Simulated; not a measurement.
In PBE (plane waves, PAW), TlCl in the CsCl type structure (Pm-3m) relaxes to a = 3.900 Å. Its formation energy from the elements is -0.98 eV/atom, with no fitted shifts.

It is gapped at this level: 2.20 eV (direct). The valence maximum lies at X and the conduction minimum at X (3 equivalent valleys). Electrons at the band edge weigh 0.18, 0.31, 0.31 mₑ (principal values). The hole mass is 0.31, 0.64, 0.64 mₑ (principal values).

The bulk modulus is 221 kbar.

Measured, for comparison: ΔH_f (eV/atom) -1.06 [room temperature; 298 K; as given in Amanda Wang, Ryan Kingsbury, Matthew McDermott et al., Scientific Reports (2021), doi:10.1038/s41598-021-94550-5] against -0.98. The calculation is for a static lattice.

Symmetry was held in the PBE relaxation. The references are the lowest solids computed at this level, not always the standard phases (solids in place of the gases). Scalar-relativistic: spin–orbit coupling is off unless named, which matters more the heavier the elements.

Potentials: the later of the program's two PAW sets.
